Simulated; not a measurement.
**CH₄N₂O: a spread of methods and bases**

Aim: run CH₄N₂O under a spread of inputs, and see what each costs and gives.

Computed with an electronic-structure code, Gaussian basis. Level: the settings change from run to run.

## (1) The relaxed structure

An earlier PBE0-D4 in a triple-zeta def2 set relaxation fixed the geometry.

SMILES `NC(N)=O`, 8 atoms, charge 0, spin multiplicity 1.

Atoms are counted from 1 here; the program's logs count them from 0.

Bond lengths: N1–C2 1.376 Å, N1–H5 1.006 Å, N1–H6 1.006 Å, C2–N3 1.376 Å, C2–O4 1.211 Å, N3–H7 1.006 Å, N3–H8 1.006 Å. Angles: C2–N1–H5 113.4°, C2–N1–H6 118.4°, H5–N1–H6 115.2°, N1–C2–N3 114.1°, N1–C2–O4 122.9°, N3–C2–O4 122.9°, C2–N3–H7 113.4°, C2–N3–H8 118.4°, H7–N3–H8 115.2°.

## (2) revPBE/ANO-RCC-VTZP

Set apart from the defaults: coordinates scaled by 1.25, a point charge of 2.00 e beside it, D3(BJ) dispersion.

Input file in.yaml:

```yaml
crystal:
  periodic: [false, false, false]
  atoms:
    - {symbol: N, position_ang: [-0.099161, 1.432648, -0.303671]}
    - {symbol: C, position_ang: [-0.288198, -0.266437, -0.497832]}
    - {symbol: N, position_ang: [0.421453, -1.200706, 0.760682]}
    - {symbol: O, position_ang: [-1.015274, -0.885202, -1.673112]}
    - {symbol: H, position_ang: [-0.822603, 2.107618, -1.079767]}
    - {symbol: H, position_ang: [0.009013, 1.892124, 0.861869]}
    - {symbol: H, position_ang: [0.497604, -2.426496, 0.490646]}
    - {symbol: H, position_ang: [1.412291, -0.724924, 1.371561]}
basis:
  gaussian: {orbitals: ANO-RCC-VTZP, point_charges: [{charge: 2.00, position_ang: [4.984, -0.419, -0.198]}]}
hamiltonian: {xc: {name: revPBE}, dispersion: d3bj}
```

The run is started by

```console
$ dft run in.yaml --threads 4 --pin off --events-out ev --progress --plain --max-ram 10444MiB
```

Log:

```text
Functional definition: revPBE
  name "revPBE"
  cite "Zhang & Yang, Phys. Rev. Lett. 80, 890 (1998) doi:10.1103/PhysRevLett.80.890"
  cite "Perdew, Burke & Ernzerhof, Phys. Rev. Lett. 77, 3865 (1996) doi:10.1103/PhysRevLett.77.3865"
  parameter kappa = 1.245
  parameter beta = 0.06672455060314922
  exchange = pbe_x(kappa = kappa, mu = beta*pi^2/3)
  correlation = pbe_c(beta = beta)
1125 factors; their error is unknown
mean field evaluation 1: about -6115.6077 eV, gradient 7.7e1 eV
mean field evaluation 2: about -5990.5396 eV, gradient 2.1e2 eV
mean field evaluation 4: about -6125.5159 eV, gradient 2.5e1 eV
mean field evaluation 8: about -6127.1364 eV, gradient 1.4e0 eV
mean field evaluation 16: about -6127.1017 eV, gradient 4.2e-3 eV
mean field -6127.10168039 eV, -225.1668336555 hartree, gradient 7.9e-5 eV, S^2 0.000000; 0 other end points of the search recorded, 0 dependent functions left out
reference -6127.10177576 eV, -225.1668371606 hartree; 16, 16 occupied and 160, 160 virtual orbitals, 1125 factors
Total energy: -6127.38260824 eV, -225.1771575637 hartree
Relativity: scalar
```

It took 2.1 s on 4 threads of Arm Neoverse V1, shared host.

## (3) wPBEh/STO-3G

This run has a point charge of -1.00 e beside it, relativity set to none.

Input file in.yaml:

```yaml
crystal:
  periodic: [false, false, false]
  atoms:
    - {symbol: N, position_ang: [-0.079329, 1.146118, -0.242937]}
    - {symbol: C, position_ang: [-0.230558, -0.213150, -0.398266]}
    - {symbol: N, position_ang: [0.337163, -0.960565, 0.608545]}
    - {symbol: O, position_ang: [-0.812219, -0.708162, -1.338490]}
    - {symbol: H, position_ang: [-0.658083, 1.686094, -0.863814]}
    - {symbol: H, position_ang: [0.007210, 1.513699, 0.689495]}
    - {symbol: H, position_ang: [0.398083, -1.941197, 0.392517]}
    - {symbol: H, position_ang: [1.129833, -0.579939, 1.097249]}
basis:
  gaussian: {orbitals: STO-3G, point_charges: [{charge: -1.00, position_ang: [3.940, 0.847, -0.676]}]}
hamiltonian: {xc: {name: wPBEh}, pseudopotentials: {relativity: none}}
output: {forces: true}
```

Same command.

Log:

```text
Functional definition: wPBEh
  name "wPBEh"
  cite "Heyd, Scuseria & Ernzerhof, J. Chem. Phys. 118, 8207 (2003) doi:10.1063/1.1564060"
  cite "Krukau, Vydrov, Izmaylov & Scuseria, J. Chem. Phys. 125, 224106 (2006) doi:10.1063/1.2404663"
  cite "Heyd & Scuseria, J. Chem. Phys. 120, 7274 (2004) doi:10.1063/1.1668634"
  cite "Ernzerhof & Perdew, J. Chem. Phys. 109, 3313 (1998) doi:10.1063/1.476928"
  cite "Perdew, Burke & Ernzerhof, Phys. Rev. Lett. 77, 3865 (1996) doi:10.1103/PhysRevLett.77.3865"
  parent pbe
  parameter a = 0.25
  parameter omega = 0.11/bohr
  exchange = wpbe_x - a*pbe_x_sr(omega) + a*exact_x_sr(omega)
  correlation = pbe_c
343 factors; integrals over basis functions are off by at most 2.7e-5 eV
60 factors; integrals over basis functions are off by at most 1.9e-7 eV
mean field evaluation 1: about -6038.4288 eV, gradient 3.3e1 eV
mean field evaluation 2: about -6028.9079 eV, gradient 7.3e1 eV
mean field evaluation 4: about -6041.6715 eV, gradient 2.6e0 eV
mean field evaluation 8: about -6041.6801 eV, gradient 3.5e-2 eV
mean field -6041.68009519 eV, -222.0276483005 hartree, gradient 3.9e-5 eV, S^2 0.000000; 0 other end points of the search recorded, 0 dependent functions left out
the calculation of the forces begins
reference -6041.68011435 eV, -222.0276490044 hartree; 16, 16 occupied and 8, 8 virtual orbitals, 343 factors
Total energy: -6041.68011435 eV, -222.0276490044 hartree
Atom 0 at    -0.079329     1.146118    -0.242937 Å, force     0.847217     1.280670     0.159005 eV/Å
Atom 1 at    -0.230558    -0.213150    -0.398266 Å, force     0.497349     0.151853     0.096829 eV/Å
Atom 2 at     0.337163    -0.960565     0.608545 Å, force    -0.497086    -0.419263     2.269329 eV/Å
Atom 3 at    -0.812219    -0.708162    -1.338490 Å, force    -2.241281    -1.784499    -3.374552 eV/Å
Atom 4 at    -0.658083     1.686094    -0.863814 Å, force    -0.828689     0.994961    -0.904036 eV/Å
Atom 5 at     0.007210     1.513699     0.689495 Å, force     0.310339     0.737469     1.422126 eV/Å
Atom 6 at     0.398083    -1.941197     0.392517 Å, force     0.375430    -1.472847    -0.365286 eV/Å
Atom 7 at     1.129833    -0.579939     1.097249 Å, force     1.528736     0.554417     0.580987 eV/Å
Dipole moment:     0.312656     0.252169     0.458585 e Å
```

Wall time 0.45 s (4 threads of Arm Neoverse V1, shared host).

Largest force 4.427 eV/Å, dipole 2.93 D.

## (4) BLYP/6-31G*

Options: the search for lower states set to full.

Edit in.yaml of step 3 so:

```diff
@@ -12,4 +12,4 @@
 basis:
-  gaussian: {orbitals: STO-3G, point_charges: [{charge: -1.00, position_ang: [3.940, 0.847, -0.676]}]}
-hamiltonian: {xc: {name: wPBEh}, pseudopotentials: {relativity: none}}
-output: {forces: true}
+  gaussian: {orbitals: "6-31G*"}
+hamiltonian: {xc: {name: BLYP}}
+scf: {lower_state_search: full}
```

The command is unchanged.

Log:

```text
Functional definition: BLYP
  name "BLYP"
  cite "Becke, Phys. Rev. A 38, 3098 (1988) doi:10.1103/PhysRevA.38.3098"
  cite "Lee, Yang & Parr, Phys. Rev. B 37, 785 (1988) doi:10.1103/PhysRevB.37.785"
  parameter beta = 0.0042
  parameter a = 0.04918
  parameter b = 0.132
  parameter c = 0.2533
  parameter d = 0.349
  exchange = b88_x(beta = beta)
  correlation = lyp_c(a = a, b = b, c = c, d = d)
838 factors; their error is unknown
mean field evaluation 1: about -6116.2805 eV, gradient 7.9e1 eV
mean field evaluation 2: about -6094.3673 eV, gradient 1.3e2 eV
mean field evaluation 4: about -6127.7885 eV, gradient 6.7e0 eV
mean field evaluation 8: about -6127.8185 eV, gradient 3.3e-1 eV
mean field evaluation 16: about -6116.2261 eV, gradient 7.9e1 eV
mean field -6127.81870156 eV, -225.1931836977 hartree, gradient 4.2e-5 eV, S^2 0.000000; 1 other end points of the search recorded, 0 dependent functions left out
reference -6127.81891260 eV, -225.1931914531 hartree; 16, 16 occupied and 52, 52 virtual orbitals, 838 factors
Total energy: -6127.81891260 eV, -225.1931914531 hartree
```

It took 0.55 s on 4 threads of Arm Neoverse V1, shared host.

## (5) SPW92/aug-cc-pVTZ

This run has atoms shaken by 0.08 Å.

Input file in.yaml:

```yaml
crystal:
  periodic: [false, false, false]
  atoms:
    - {symbol: N, position_ang: [-0.089598, 1.256110, -0.194947]}
    - {symbol: C, position_ang: [-0.139446, -0.369635, -0.450873]}
    - {symbol: N, position_ang: [0.422504, -0.995538, 0.637257]}
    - {symbol: O, position_ang: [-0.792932, -0.670543, -1.383696]}
    - {symbol: H, position_ang: [-0.645780, 1.655873, -0.911271]}
    - {symbol: H, position_ang: [-0.096564, 1.442998, 0.710965]}
    - {symbol: H, position_ang: [0.343419, -1.871623, 0.459187]}
    - {symbol: H, position_ang: [1.089821, -0.641796, 1.186928]}
basis:
  gaussian: {orbitals: aug-cc-pVTZ}
hamiltonian: {xc: {name: SPW92}}
output: {forces: true}
```

Same command.

Log:

```text
Functional definition: SPW92
  name "SPW92"
  cite "Dirac, Proc. Camb. Phil. Soc. 26, 376 (1930) doi:10.1017/S0305004100016108"
  cite "Slater, Phys. Rev. 81, 385 (1951) doi:10.1103/PhysRev.81.385"
  cite "Perdew & Wang, Phys. Rev. B 45, 13244 (1992) doi:10.1103/PhysRevB.45.13244"
  exchange = slater_x
  correlation = pw_c
1082 factors; their error is unknown
mean field evaluation 1: about -6065.9527 eV, gradient 9.7e1 eV
mean field evaluation 2: about -5998.3452 eV, gradient 1.6e2 eV
mean field evaluation 4: about -6081.3247 eV, gradient 2.0e1 eV
mean field evaluation 8: about -6082.0419 eV, gradient 4.5e-1 eV
mean field evaluation 16: about -6082.0086 eV, gradient 8.4e-5 eV
mean field -6082.00864218 eV, -223.5096950668 hartree, gradient 4.7e-5 eV, S^2 0.000000; 0 other end points of the search recorded, 0 dependent functions left out
the calculation of the forces begins
reference -6082.00869485 eV, -223.5096970021 hartree; 16, 16 occupied and 260, 260 virtual orbitals, 1082 factors
Total energy: -6082.00869485 eV, -223.5096970021 hartree
Atom 0 at    -0.089598     1.256110    -0.194947 Å, force     1.895827    -6.162646    -4.995212 eV/Å
Atom 1 at    -0.139446    -0.369635    -0.450873 Å, force     0.254809     7.266818     3.130677 eV/Å
Atom 2 at     0.422504    -0.995538     0.637257 Å, force    -3.753426     4.657040    -3.602184 eV/Å
Atom 3 at    -0.792932    -0.670543    -1.383696 Å, force    -0.138505    -2.213473    -1.123844 eV/Å
Atom 4 at    -0.645780     1.655873    -0.911271 Å, force    -0.873067     0.785051    -0.288094 eV/Å
Atom 5 at    -0.096564     1.442998     0.710965 Å, force    -0.539248     1.697071     4.998272 eV/Å
Atom 6 at     0.343419    -1.871623     0.459187 Å, force    -0.082287    -7.972739    -0.532711 eV/Å
Atom 7 at     1.089821    -0.641796     1.186928 Å, force     3.235897     1.942878     2.413095 eV/Å
Dipole moment:     0.287444    -0.111828     0.591231 e Å
```

It took 1.6 s on 4 threads of Arm Neoverse V1, shared host; peak memory 0.33 GiB.

Largest force 8.156 eV/Å, dipole 3.20 D.

## (6) HSE06/cc-pVDZ

Options: high accuracy.

Input file in.yaml:

```yaml
crystal:
  periodic: [false, false, false]
  atoms:
    - {symbol: N, position_ang: [-0.079329, 1.146118, -0.242937]}
    - {symbol: C, position_ang: [-0.230558, -0.213150, -0.398266]}
    - {symbol: N, position_ang: [0.337163, -0.960565, 0.608545]}
    - {symbol: O, position_ang: [-0.812219, -0.708162, -1.338490]}
    - {symbol: H, position_ang: [-0.658083, 1.686094, -0.863814]}
    - {symbol: H, position_ang: [0.007210, 1.513699, 0.689495]}
    - {symbol: H, position_ang: [0.398083, -1.941197, 0.392517]}
    - {symbol: H, position_ang: [1.129833, -0.579939, 1.097249]}
basis:
  gaussian: {orbitals: cc-pVDZ}
hamiltonian: {xc: {name: HSE06}}
accuracy: high
```

Launched as before.

Log:

```text
Functional definition: HSE06
  name "HSE06"
  cite "Heyd, Scuseria & Ernzerhof, J. Chem. Phys. 118, 8207 (2003) doi:10.1063/1.1564060"
  cite "Krukau, Vydrov, Izmaylov & Scuseria, J. Chem. Phys. 125, 224106 (2006) doi:10.1063/1.2404663"
  cite "Heyd & Scuseria, J. Chem. Phys. 120, 7274 (2004) doi:10.1063/1.1668634"
  cite "Ernzerhof & Perdew, J. Chem. Phys. 109, 3313 (1998) doi:10.1063/1.476928"
  cite "Perdew, Burke & Ernzerhof, Phys. Rev. Lett. 77, 3865 (1996) doi:10.1103/PhysRevLett.77.3865"
  parent pbe
  parameter a = 0.25
  parameter omega = 0.11/bohr
  # The whole range is PBE's own exchange, as in plane waves. The composition of these papers is wPBEh.
  exchange = pbe_x - a*pbe_x_sr(omega) + a*exact_x_sr(omega)
  correlation = pbe_c
1798 factors; integrals over basis functions are off by at most 3.5e-9 eV
82 factors; integrals over basis functions are off by at most 1.5e-9 eV
mean field evaluation 1: about -6116.0993 eV, gradient 6.2e1 eV
mean field evaluation 2: about -6111.1938 eV, gradient 8.0e1 eV
mean field evaluation 4: about -6123.2514 eV, gradient 2.6e0 eV
mean field evaluation 8: about -6123.2607 eV, gradient 1.4e-2 eV
mean field evaluation 16: about -6123.2607 eV, gradient 7.2e-7 eV
mean field -6123.26065473 eV, -225.0256785664 hartree, gradient 2.2e-8 eV, S^2 0.000000; 0 other end points of the search recorded, 0 dependent functions left out
reference -6123.26065733 eV, -225.0256786617 hartree; 16, 16 occupied and 60, 60 virtual orbitals, 1798 factors
Total energy: -6123.26065733 eV, -225.0256786617 hartree
```

Wall time 1.6 s (4 threads of Arm Neoverse V1, shared host).

(Part 1 of 2 ends here.)
